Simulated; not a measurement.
Question: V (bcc (W type), space group No. 229) is relaxed with PBE (plane waves, PAW). What lattice parameters of the conventional cell result?

Answer: a = 2.996 Å.

Measured, for comparison: a (Å) 3.021 [static lattice; 0 K; as given in Daniel Mejia-Rodriguez, S. B. Trickey, Physical review. B. (2018), arXiv:1807.09216] against 2.996. The calculation is for a static lattice.

Space group Im-3m (bcc (W type)). The cell was relaxed with PBE under the symmetry of its start. The workflow began spin-polarised and lost its moments. The volume moved by 27 % from the start of the relaxation.

Potentials: the later of the program's two PAW sets.
